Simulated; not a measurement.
# P₂ (triplet): from Hartree-Fock to the top rungs at distance P1–P2 = 7.138 Å, 6-31G, part 2 of 2

Gaussian basis; 6-31G, core rule «outside noble gas», up to 10 orbitals frozen.

## Step 8: CASSCF and MRCISD+Q, 4 electrons in 4 orbitals

File in.yaml:

```yaml
crystal:
  periodic: [false, false, false]
  atoms:
    - {symbol: P, position_ang: [0.000000, 0.000000, 0.000000]}
    - {symbol: P, position_ang: [0.000000, 0.000000, 7.138000]}
basis:
  gaussian: {orbitals: 6-31G}
magnetization: {spin_polarized: false, initial_magnetization: 2}
correlation: {method: fic_mrcisd_q, electrons: outside_noble_gas, active_space: {window: {electrons: 4, orbitals: 4}}}
```

Launch:

```bash
$ dft run in.yaml --threads 1 --pin off --events-out ev --progress --plain --max-ram 2393MiB
```

Log, cut to the lines that bear on the results:

```text
Functional definition: HF
  name "HF"
  cite "Fock, Z. Phys. 61, 126 (1930) doi:10.1007/BF01340294"
  parent pbe
[...]
280 factors; integrals over basis functions are off by at most 1.8e-4 eV
[...]
mean field -18536.15929312 eV, -681.1912897621 hartree, gradient 3.3e-6 eV, S^2 2.000000; 34 other end points of the search recorded, 0 dependent functions left out
reference -18536.15176108 eV, -681.1910129647 hartree; 16, 14 occupied and 10, 12 virtual orbitals, 280 factors
state -18538.69482394 eV, -681.2844688010 hartree
contracted CI cycle   1: correlation 0.00000000 eV, 0.0000000000 hartree, residual 6.48e0 eV
contracted CI cycle   2: correlation -1.22132861 eV, -0.0448829987 hartree, residual 9.05e-1 eV
contracted CI cycle   3: correlation -1.25702771 eV, -0.0461949161 hartree, residual 3.22e-1 eV
contracted CI cycle   4: correlation -1.28841137 eV, -0.0473482445 hartree, residual 6.13e-1 eV
[...]
contracted CI cycle   3: correlation -1.25704571 eV, -0.0461955776 hartree, residual 3.22e-1 eV
contracted CI cycle   4: correlation -1.28844072 eV, -0.0473493231 hartree, residual 6.13e-1 eV
contracted CI cycle   5: correlation -1.31611068 eV, -0.0483661754 hartree, residual 1.99e-1 eV
contracted CI cycle   6: correlation -1.31741203 eV, -0.0484139991 hartree, residual 3.69e-2 eV
contracted CI cycle   7: correlation -1.31746050 eV, -0.0484157804 hartree, residual 7.21e-3 eV
contracted CI cycle   8: correlation -1.31746242 eV, -0.0484158510 hartree, residual 2.60e-3 eV
contracted CI cycle   9: correlation -1.31746268 eV, -0.0484158604 hartree, residual 1.01e-3 eV
state -18538.69480475 eV, -681.2844680960 hartree; corrected -18540.20378417 eV, -681.3399220667 hartree
state -18538.69480475 eV, -681.2844680960 hartree; corrected -18540.20378417 eV, -681.3399220667 hartree
WARN: the results are in doubt because another end's mean lies 0.000 eV lower, and its corrected mean 0.000 eV higher
Total energy: -18540.20378417 eV, -681.3399220667 hartree
In doubt: another end's mean lies 0.000 eV lower, and its corrected mean 0.000 eV higher
```

It took 12 s on 1 thread of Arm Neoverse V1, shared host.

From the report: 18 determinants; active occupations 1.00, 1.00, 1.00, 1.00. Mind the lines of doubt at the end of the log.

## Step 9: CASSCF and NEVPT2, 4 electrons in 4 orbitals

File in.yaml:

```yaml
crystal:
  periodic: [false, false, false]
  atoms:
    - {symbol: P, position_ang: [0.000000, 0.000000, 0.000000]}
    - {symbol: P, position_ang: [0.000000, 0.000000, 7.138000]}
basis:
  gaussian: {orbitals: 6-31G}
magnetization: {spin_polarized: false, initial_magnetization: 2}
correlation: {method: sc_nevpt2, electrons: outside_noble_gas, active_space: {window: {electrons: 4, orbitals: 4}}}
```

Launched as before.

Log, cut to the lines that bear on the results:

```text
Functional definition: HF
  name "HF"
  cite "Fock, Z. Phys. 61, 126 (1930) doi:10.1007/BF01340294"
  parent pbe
[...]
280 factors; integrals over basis functions are off by at most 1.8e-4 eV
[...]
mean field -18536.15929312 eV, -681.1912897621 hartree, gradient 3.3e-6 eV, S^2 2.000000; 34 other end points of the search recorded, 0 dependent functions left out
reference -18536.15176108 eV, -681.1910129647 hartree; 16, 14 occupied and 10, 12 virtual orbitals, 280 factors
state -18538.69482394 eV, -681.2844688010 hartree
state -18538.69482394 eV, -681.2844688010 hartree; corrected -18539.55449942 eV, -681.3160612923 hartree
state -18536.52725454 eV, -681.2048120951 hartree
state -18536.52725454 eV, -681.2048120951 hartree; corrected -18537.41147801 eV, -681.2373067080 hartree
state -18538.69482394 eV, -681.2844688010 hartree; corrected -18539.55449942 eV, -681.3160612923 hartree
state -18536.52721753 eV, -681.2048107347 hartree
state -18536.52721753 eV, -681.2048107347 hartree; corrected -18537.41143677 eV, -681.2373051927 hartree
state -18538.69482394 eV, -681.2844688010 hartree; corrected -18539.55449942 eV, -681.3160612923 hartree
state -18538.69480475 eV, -681.2844680960 hartree
state -18538.69480475 eV, -681.2844680960 hartree; corrected -18539.55450100 eV, -681.3160613503 hartree
state -18538.69480475 eV, -681.2844680960 hartree; corrected -18539.55450100 eV, -681.3160613503 hartree
WARN: the results are in doubt because another end's mean lies 0.000 eV lower, and its corrected mean 0.000 eV higher
Total energy: -18539.55450100 eV, -681.3160613503 hartree
In doubt: another end's mean lies 0.000 eV lower, and its corrected mean 0.000 eV higher
```

Wall time 11 s (1 thread of Arm Neoverse V1, shared host).

From the report: 18 determinants; active occupations 1.00, 1.00, 1.00, 1.00. Mind the lines of doubt at the end of the log.

## Step 10: CASSCF and MRCISD+Q, 10 electrons in 8 orbitals

File in.yaml:

```yaml
crystal:
  periodic: [false, false, false]
  atoms:
    - {symbol: P, position_ang: [0.000000, 0.000000, 0.000000]}
    - {symbol: P, position_ang: [0.000000, 0.000000, 7.138000]}
basis:
  gaussian: {orbitals: 6-31G}
magnetization: {spin_polarized: false, initial_magnetization: 2}
correlation: {method: fic_mrcisd_q, electrons: outside_noble_gas, active_space: {window: {electrons: 10, orbitals: 8}, shells: [{species: P, l: s, shell: 3}, {species: P, l: p, shell: 3}]}}
```

The command is unchanged.

Log, cut to the lines that bear on the results:

```text
Functional definition: HF
  name "HF"
  cite "Fock, Z. Phys. 61, 126 (1930) doi:10.1007/BF01340294"
  parent pbe
[...]
457 factors; integrals over basis functions are off by at most 2.5e-8 eV
[...]
mean field -18536.15929451 eV, -681.1912898133 hartree, gradient 2.4e-6 eV, S^2 2.000000; 34 other end points of the search recorded, 0 dependent functions left out
reference -18536.15929451 eV, -681.1912898133 hartree; 16, 14 occupied and 10, 12 virtual orbitals, 457 factors
state -18541.23659376 eV, -681.3778771190 hartree
contracted CI cycle   1: correlation 0.00000000 eV, 0.0000000000 hartree, residual 5.67e0 eV
contracted CI cycle   2: correlation -0.83626496 eV, -0.0307321705 hartree, residual 7.16e-1 eV
contracted CI cycle   3: correlation -0.85067357 eV, -0.0312616772 hartree, residual 6.91e-2 eV
contracted CI cycle   4: correlation -0.85084018 eV, -0.0312677998 hartree, residual 8.85e-3 eV
contracted CI cycle   5: correlation -0.85084234 eV, -0.0312678792 hartree, residual 1.34e-3 eV
contracted CI cycle   6: correlation -0.85084240 eV, -0.0312678813 hartree, residual 2.10e-4 eV
state -18541.23659376 eV, -681.3778771190 hartree; corrected -18542.10727416 eV, -681.4098740337 hartree
Total energy: -18542.10727416 eV, -681.4098740337 hartree
Checks for a lower state left out: starts, orbital_swaps
```

It took 5.5 s on 1 thread of Arm Neoverse V1, shared host.

From the report: 396 determinants; active occupations 2.00, 2.00, 1.00, 1.00, 1.00, 1.00, 1.00, 1.00.

## Step 11: CASSCF and NEVPT2, 10 electrons in 8 orbitals

File in.yaml:

```yaml
crystal:
  periodic: [false, false, false]
  atoms:
    - {symbol: P, position_ang: [0.000000, 0.000000, 0.000000]}
    - {symbol: P, position_ang: [0.000000, 0.000000, 7.138000]}
basis:
  gaussian: {orbitals: 6-31G}
magnetization: {spin_polarized: false, initial_magnetization: 2}
correlation: {method: sc_nevpt2, electrons: outside_noble_gas, active_space: {window: {electrons: 10, orbitals: 8}, shells: [{species: P, l: s, shell: 3}, {species: P, l: p, shell: 3}]}}
```

The command is unchanged.

Log, cut to the lines that bear on the results:

```text
Functional definition: HF
  name "HF"
  cite "Fock, Z. Phys. 61, 126 (1930) doi:10.1007/BF01340294"
  parent pbe
[...]
457 factors; integrals over basis functions are off by at most 2.5e-8 eV
[...]
mean field -18536.15929451 eV, -681.1912898133 hartree, gradient 2.4e-6 eV, S^2 2.000000; 34 other end points of the search recorded, 0 dependent functions left out
reference -18536.15929451 eV, -681.1912898133 hartree; 16, 14 occupied and 10, 12 virtual orbitals, 457 factors
state -18541.23659376 eV, -681.3778771190 hartree
state -18541.23659376 eV, -681.3778771190 hartree; corrected -18541.78944020 eV, -681.3981938510 hartree
Total energy: -18541.78944020 eV, -681.3981938510 hartree
Checks for a lower state left out: starts, orbital_swaps
```

Run time: 4.8 s. Hardware: 1 thread of Arm Neoverse V1, shared host.

From the report: 396 determinants; active occupations 2.00, 2.00, 1.00, 1.00, 1.00, 1.00, 1.00, 1.00.

## Step 12: Full CI

File in.yaml:

```yaml
crystal:
  periodic: [false, false, false]
  atoms:
    - {symbol: P, position_ang: [0.000000, 0.000000, 0.000000]}
    - {symbol: P, position_ang: [0.000000, 0.000000, 7.138000]}
basis:
  gaussian: {orbitals: 6-31G}
magnetization: {spin_polarized: false, initial_magnetization: 2}
correlation: {method: fci, electrons: outside_noble_gas}
```

The command is unchanged.

Log, cut to the lines that bear on the results:

```text
Functional definition: HF
  name "HF"
  cite "Fock, Z. Phys. 61, 126 (1930) doi:10.1007/BF01340294"
  parent pbe
[...]
457 factors; integrals over basis functions are off by at most 2.5e-8 eV
[...]
mean field -18536.15929451 eV, -681.1912898133 hartree, gradient 1.0e-10 eV, S^2 2.000000; 39 other end points of the search recorded, 0 dependent functions left out
determinant -18536.15176272 eV, -681.1910130252 hartree, with singles and doubles -18538.16251553 eV, -681.2649068280 hartree
determinant -18536.14707895 eV, -681.1908408998 hartree, with singles and doubles -18538.16399577 eV, -681.2649612257 hartree
determinant -18536.14678863 eV, -681.1908302304 hartree, with singles and doubles -18538.16395069 eV, -681.2649595691 hartree
determinant -18536.15176272 eV, -681.1910130252 hartree, with singles and doubles -18538.18389311 eV, -681.2656924393 hartree
determinant -18536.14707895 eV, -681.1908408998 hartree, with singles and doubles -18538.18486228 eV, -681.2657280559 hartree
determinant -18536.14678863 eV, -681.1908302304 hartree, with singles and doubles -18538.18478664 eV, -681.2657252761 hartree
unrestricted determinant -18538.67665636 eV, -681.2838011549 hartree, S^2 4.0001
10 core orbitals not correlated: weight in the atoms' cores, before any rotation towards them, 1.000 or more for the frozen orbitals, at most 0.000 for the correlated occupied ones
reference -18536.15176272 eV, -681.1910130252 hartree; 6, 4 occupied and 10, 12 virtual orbitals, 457 factors
state -18542.10380801 eV, -681.4097466549 hartree
10 core orbitals not correlated: weight in the atoms' cores, before any rotation towards them, 1.000 or more for the frozen orbitals, at most 0.000 for the correlated occupied ones
state -18542.10380531 eV, -681.4097465559 hartree
Total energy: -18542.10380801 eV, -681.4097466549 hartree
```

It took 2 min on 1 thread of Arm Neoverse V1, shared host; peak memory 0.37 GiB.

From the report: 2,388,528 determinants, symmetry B1u.

## Step 13: Natural occupations

Natural occupations of the FCI state about the gap (report; correlated orbitals 1 to 10): 1.987, 1.987, 0.999, 0.997, 0.997, 0.997, 0.997, 0.996, 0.007, 0.007. The count of effectively unpaired electrons, Σ n²(2 − n)², is 6.00; a single determinant of this spin has 2.

## Step 14: The ladder

The yardstick is full CI for this spin, exact in this basis with these frozen cores. Rows without a time come out of other runs: HF, MP2 and CCSD of CCSD(T), CCSDT of CCSDT(Q), CASSCF and MRCISD of the multireference runs.

Differences are taken before rounding.

```csv
method,energy from the lowest RHF (kJ/mol),from FCI (kJ/mol),time
UHF,-366.6,+207.0,0.72 s
RMP2,-1871.4,-1297.9,
CISD,-486.6,+87.0,3.3 s
RCCSD,-557.6,+16.0,
RCCSD(T),-825.0,-251.4,9.5 s
BCCD(T),-580.3,-6.8,9.5 s
CISDTQ,-571.9,+1.6,8.5 s
CASSCF valence,-489.9,+83.7,
NEVPT2 valence,-543.2,+30.3,4.8 s
MRCISD valence,-572.0,+1.6,
MRCISD+Q valence,-573.9,-0.3,5.5 s
FCI,-573.6,0,2 min
```

Among the levels timed on like hardware and quicker than the yardstick, those that no quicker one beats, quickest first: UHF (0.72 s, +207.0 kJ/mol); CISD (3.3 s, +87.0 kJ/mol); NEVPT2 valence (4.8 s, +30.3 kJ/mol); MRCISD+Q valence (5.5 s, -0.3 kJ/mol).

Left out of the table: CASSCF pair, NEVPT2 pair, MRCISD pair, MRCISD+Q pair (the active space lost an orbital or holds another state than full CI finds).

Left out of the table: RHF (another determinant or state than the rows shown).

The program flags RCCSD(T), BCCD(T) as in doubt (see the logs), so those rows may rest on another solution; read them beside their warnings.

## Step 15: What came out

The summary covers parts 1 to 2.

| quantity | value |
| --- | --- |
| FCI below the RHF energy | -5.9445 eV |
| RMP2 from FCI | -1297.9 kJ/mol |
| RCCSD from FCI | +16.0 kJ/mol |
| RCCSD(T) from FCI | -251.4 kJ/mol |
| NEVPT2 valence from FCI | +30.3 kJ/mol |
| MRCISD+Q valence from FCI | -0.3 kJ/mol |
| levels within 1 kcal/mol (43 meV) | CISDTQ, MRCISD valence, MRCISD+Q valence |
| T1 diagnostic | 0.450 |
| effectively unpaired electrons | 6.00 |

RCCSD(T) misses by -251.4 kJ/mol, 43.8 % of the correlation energy. RMP2, RCCSD(T), BCCD(T), MRCISD+Q valence fall below full CI, which methods that aren't variational can do. With 6.0 effectively unpaired electrons against 2 the state is strongly multireference. Of the multireference levels listed MRCISD+Q valence comes nearest in total energy (-0.3 kJ/mol), which doesn't show that its space is the better one. Coupled cluster took another determinant than the lowest Hartree-Fock one. These misses are within one basis, not against nature.

For cost: MRCISD+Q valence gets within 0.3 kJ/mol in 5.5 s, where FCI took 2 min; the quickest level in the cost chart, UHF, takes 0.72 s and misses by 207.0 kJ/mol.
